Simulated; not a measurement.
Zinc-blende HgTe, treated with r²SCAN (PAW).

Numerical settings: plane-wave cutoff 600 eV, 20×20×20 k mesh, Fermi–Dirac smearing 0.05 eV, finite displacements, scalar-relativistic PAW data made under PBE.

The cell has the measured lattice parameters. Conventional cell: a = 6.4530 Å, b = 6.4530 Å, c = 6.4530 Å, α = 90.00°, β = 90.00°, γ = 90.00°.

Harmonic phonon frequencies (cm⁻¹; i marks an imaginary mode; at Γ without the LO shift):

```
q point           frequencies
-------  --------------------
Γ           0 0 0 115 115 115
X        8i 8i 94 137 143 143
L        14 14 82 130 130 146
```

Measured, for comparison: zone-centre TO phonon frequency 116 cm⁻¹ (temperature not stated, no zero-point or thermal correction, Raman; as tabulated in Cardona et al. (2009), arXiv:0908.2634). Computed (rounded) less measured: zone-centre TO phonon frequency -0.9 %.

Note: the solid has no gap at this level, which affects its response; the cell isn't this level's own, so it is under some stress, which shifts stiffness and frequencies. The small imaginary value at X is no sign of a real instability: zinc-blende HgTe is stable at ambient conditions, and so soft an acoustic mode is sensitive to small errors in the forces.
